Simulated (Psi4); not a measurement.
# C5H6 (cyclopentadiene): r2SCAN/6-31G(d) (spherical functions)

What is the vertical singlet–triplet gap of C5H6 (cyclopentadiene) at r2SCAN/6-31G* (spherical functions)? 

The calculation is run with Psi4 1.11.

1 further run of the same task is left out (set aside as unsound or not needed).

**Measured values to compare with.**

From NIST CCCBDB, for the gas: dipole moment 0.42 D.

The results are compared with them further down.

## (1) Starting point

The species is C5H6 (11 atoms), meant as a singlet with charge 0. SMILES: `C1=CCC=C1`. The coordinates come from a PBE0-D4/def2-TZVP relaxation.

Bond lengths: C1–C2 1.342 Å, C2–C3 1.493 Å, C3–C4 1.493 Å, C1–C5 1.460 Å, C4–C5 1.342 Å, C1–H6 1.082 Å, C2–H7 1.081 Å, C3–H8 1.098 Å, C3–H9 1.098 Å, C4–H10 1.081 Å, C5–H11 1.082 Å. Some angles: C1–C2–C3 109.1°, C2–C1–C5 109.2°, C2–C3–C4 103.4°, C3–C4–C5 109.1°, C1–C5–C4 109.2°, C1–C2–H7 126.8°, C3–C2–H7 124.1°, C2–C1–H6 126.1°, C5–C1–H6 124.7°, C2–C3–H8 112.0°.

## (2) Energy and gradient at r2SCAN/6-31G(d) (spherical functions)

The input, c5h6.json:

```json
{
 "schema_name": "qcschema_input",
 "schema_version": 1,
 "molecule": {
  "schema_name": "qcschema_molecule",
  "schema_version": 2,
  "symbols": ["C", "C", "C", "C", "C", "H", "H", "H", "H", "H", "H"],
  "geometry": [-2.25047484, 0.8231647, -0.47847865, -1.37572062, 0.02910178, 1.76576009, 1.31524938, -0.76496114, 1.47738788, 1.84418373, -0.30613563, -1.25477815, -0.24453056, 0.61491688, -2.35988998, -4.13755535, 1.51310371, -0.86152614, -2.40996773, -0.04459754, 3.52641792, 1.59776344, -2.75314199, 1.99933024, 2.58155486, 0.32711159, 2.70608781, 3.64263608, -0.67501017, -2.15164217, -0.4395503, 1.12911136, -4.33011844],
  "molecular_charge": 0,
  "molecular_multiplicity": 1,
  "fix_symmetry": "c1",
  "fix_com": true,
  "fix_orientation": true
 },
 "driver": "gradient",
 "model": {
  "method": "r2scan",
  "basis": "6-31G*"
 },
 "keywords": {
  "reference": "rks",
  "puream": true,
  "e_convergence": 1e-09,
  "d_convergence": 1e-08,
  "scf_type": "pk",
  "dft_radial_points": 99,
  "dft_spherical_points": 590
 }
}
```

On the command line:

```
$ psi4 --qcschema c5h6.json -n 1 --memory 1600MB
```

stdout:

```text
[...]
  Running in c1 symmetry.
[...]
  Nuclear repulsion =  157.413912428187160
[...]
  Multiplicity = 1
[...]
  Nalpha       = 18
  Nbeta        = 18
[...]
    Number of basis functions: 82
[...]
   @RKS iter   1:  -193.61167564132649    4.05535e-03   9.59729e-03 DIIS/ADIIS
[...]
   @RKS iter  11:  -193.97108659320367   -8.52651e-13   3.16554e-09 DIIS
[...]
    Orbital Energies [Eh]
    ---------------------
    Doubly Occupied:
       1A    -10.041379     2A    -10.032460     3A    -10.032298
       4A    -10.031114     5A    -10.031099     6A     -0.818298
       7A     -0.667130     8A     -0.665598     9A     -0.514221
      10A     -0.493145    11A     -0.477291    12A     -0.402790
      13A     -0.357515    14A     -0.335745    15A     -0.322709
      16A     -0.322087    17A     -0.270696    18A     -0.189794
[...]
  @RKS Final Energy:  -193.97108659320367
   => Energetics <=
    Nuclear Repulsion Energy =            157.4139124281871602
    One-Electron Energy =                -571.6270438270205432
    Two-Electron Energy =                 249.5057822157054375
    DFT Exchange-Correlation Energy =     -29.2637374100756844
    Empirical Dispersion Energy =           0.0000000000000000
    VV10 Nonlocal Energy =                  0.0000000000000000
    Total Energy =                       -193.9710865932036654
[...]
 Multipole Moments:
 ------------------------------------------------------------------------------------
     Multipole            Electronic (a.u.)      Nuclear  (a.u.)        Total (a.u.)
 ------------------------------------------------------------------------------------
 L = 1.  Multiply by 2.5417464519 to convert [e a0] to [Debye]
 Dipole X            :          3.5580835           -3.4328765            0.1252070
 Dipole Y            :         -1.9458858            1.8730965           -0.0727893
 Dipole Z            :          4.3530227           -4.2114436            0.1415791
 Magnitude           :                                                    0.2025333
[...]
  -Total Gradient:
     Atom            X                  Y                   Z
    ------   -----------------  -----------------  -----------------
       1        0.004755013420    -0.003100359562     0.006764551541
       2        0.000495343575     0.002036337362    -0.009247542699
       3       -0.001711549374     0.000836850073    -0.001920897383
       4       -0.008974957848     0.002992817433    -0.000374412165
       5        0.006121339049    -0.003180971031     0.005565179381
       6        0.003050732419    -0.001213947267     0.000949035546
       7        0.001424635405     0.000241754179    -0.003000222579
       8       -0.000674383291     0.002898375874    -0.001040724557
       9       -0.002016215311    -0.001288734981    -0.002000938471
      10       -0.003048525714     0.000695847258     0.001183025019
      11        0.000630889270    -0.000948455902     0.003183575534
[...]
```

Wall time 49 s (1 thread of Intel Xeon Platinum 8488C (Sapphire Rapids), shared host); peak memory 0.98 GiB.

## (3) The triplet: the energy at U-r2SCAN/6-31G(d) (spherical functions)

The input, job.py:

```python
import psi4

psi4.set_memory('1600 MB')
psi4.set_num_threads(1)
psi4.core.set_output_file('output.dat', False)

geom = psi4.geometry("""
0 3
C     -2.25047484     0.82316470    -0.47847865
C     -1.37572062     0.02910178     1.76576009
C      1.31524938    -0.76496114     1.47738788
C      1.84418373    -0.30613563    -1.25477815
C     -0.24453056     0.61491688    -2.35988998
H     -4.13755535     1.51310371    -0.86152614
H     -2.40996773    -0.04459754     3.52641792
H      1.59776344    -2.75314199     1.99933024
H      2.58155486     0.32711159     2.70608781
H      3.64263608    -0.67501017    -2.15164217
H     -0.43955030     1.12911136    -4.33011844
units au
symmetry c1
no_reorient
no_com
""")

psi4.set_options({
    'reference': 'uks',
    'puream': True,
    'e_convergence': 1e-09,
    'd_convergence': 1e-08,
    'scf_type': 'pk',
    'dft_radial_points': 99,
    'dft_spherical_points': 590,
    'maxiter': 200,
})

e_tot = psi4.energy('r2scan/6-31G*')
print('E =', round(e_tot, 9))
```

On the command line:

```
$ python job.py
```

output.dat:

```text
[...]
  Running in c1 symmetry.
[...]
  Nuclear repulsion =  157.413912428187160
[...]
  Multiplicity = 3
[...]
  Nalpha       = 19
  Nbeta        = 17
[...]
    Number of basis functions: 82
[...]
   @UKS iter   1:  -193.51985418628826    9.58768e-02   9.29612e-03 ADIIS/DIIS
[...]
   @UKS iter  13:  -193.86024946410404   -9.40759e-12   7.35400e-09 DIIS
[...]
   @S^2 Observed:                2.009842146E+00
[...]
    Orbital Energies [Eh]
    ---------------------
    Alpha Occupied:
       1A    -10.041239     2A    -10.041227     3A    -10.039784
       4A    -10.039617     5A    -10.034770     6A     -0.835615
       7A     -0.693812     8A     -0.667458     9A     -0.522606
      10A     -0.503921    11A     -0.483849    12A     -0.410610
      13A     -0.369603    14A     -0.343620    15A     -0.328144
      16A     -0.323771    17A     -0.292908    18A     -0.241946
      19A     -0.077288
    Alpha Virtual:
      20A      0.030486    21A      0.106643    22A      0.142305
      23A      0.167382    24A      0.171090    25A      0.171117
[...]
  @UKS Final Energy:  -193.86024946410404
   => Energetics <=
    Nuclear Repulsion Energy =            157.4139124281871602
    One-Electron Energy =                -571.3465527956427650
    Two-Electron Energy =                 249.3932686080617032
    DFT Exchange-Correlation Energy =     -29.3208777047101030
    Empirical Dispersion Energy =           0.0000000000000000
    VV10 Nonlocal Energy =                  0.0000000000000000
    Total Energy =                       -193.8602494641040437
[...]
 Multipole Moments:
 ------------------------------------------------------------------------------------
     Multipole            Electronic (a.u.)      Nuclear  (a.u.)        Total (a.u.)
 ------------------------------------------------------------------------------------
 L = 1.  Multiply by 2.5417464519 to convert [e a0] to [Debye]
 Dipole X            :          3.4482277           -3.4328765            0.0153512
 Dipole Y            :         -1.8822391            1.8730965           -0.0091426
 Dipole Z            :          4.2288283           -4.2114436            0.0173846
 Magnitude           :                                                    0.0249293
[...]
```

Standard output:

```text
E = -193.860249464
```

Wall time 69 s (1 thread of Intel Xeon Platinum 8488C (Sapphire Rapids), shared host); peak memory 0.98 GiB.

## (4) Outcome

At r2SCAN/6-31G* (spherical functions):

| quantity | value |
| --- | --- |
| singlet: total energy | -193.97109 Eh |
| singlet: dipole moment | 0.51 D |
| singlet: HOMO energy | -5.16 eV |
| singlet: LUMO energy | -0.92 eV |
| singlet: HOMO–LUMO gap | 4.25 eV |
| singlet: largest force on an atom | 0.488 eV/Å |
| triplet: total energy | -193.86025 Eh |
| triplet: dipole moment | 0.06 D |
| triplet: HOMO energy (highest over α and β) | -2.10 eV |
| triplet: ⟨S²⟩ | 2.010 |
| vertical energy of the triplet above the singlet | 3.016 eV |

What this shows: At this shape the triplet lies 3.02 eV (70 kcal/mol) above the singlet. The largest force (singlet) is 0.49 eV/Å: the shape isn't a stationary point for this species at this level. At r2SCAN/6-31G*: The measured dipole moment is 0.42 D (NIST CCCBDB); the computed value is 0.09 D (23 %) too high.
